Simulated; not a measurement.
With HSE06 in a plane-wave PAW code, TiPbO$_{3}$ in the cubic perovskite structure (Pm-3m) relaxes to a = 3.923 Å. Ti has 6 nearest neighbours from 1.96 Å (octahedral); Pb has 12 nearest neighbours from 2.77 Å (cuboctahedral).

The Kohn–Sham gap is 2.72 eV (smallest direct gap 2.73 eV). The valence maximum lies at X and the conduction minimum at Γ. Gap from HSE06 with spin–orbit coupling: 2.67 eV (at the special points and the edges found without it).

An equation-of-state fit gives a bulk modulus of 198 GPa. Bader charges are Ti +2.43, Pb +1.49, O -1.30 e.

Measured, for comparison: a (Å) 3.930 [0 K or low temperature; 0 K; as given in D. I. Bilc, R. Orlando, R. Shaltaf et al., Physical Review B (2008), arXiv:0805.0753] against 3.923. The calculation is for a static lattice.

This is a known high-temperature phase of the composition, computed here at zero pressure and temperature. The cell was relaxed with HSE06 under the symmetry of its start; whether a distortion lowers the energy is not shown. No spin polarisation was allowed. The hybrid was solved on a coarse mesh, the path and, where they were found, the r²SCAN edge points; its band edges are the extreme levels among these. Spin–orbit coupling is left out wherever it is not named.

Potentials: the earlier of the program's two PAW sets. The files were generated under PBE; for other functionals the program regenerates the frozen cores, and for LDA and PBEsol the local potential too.
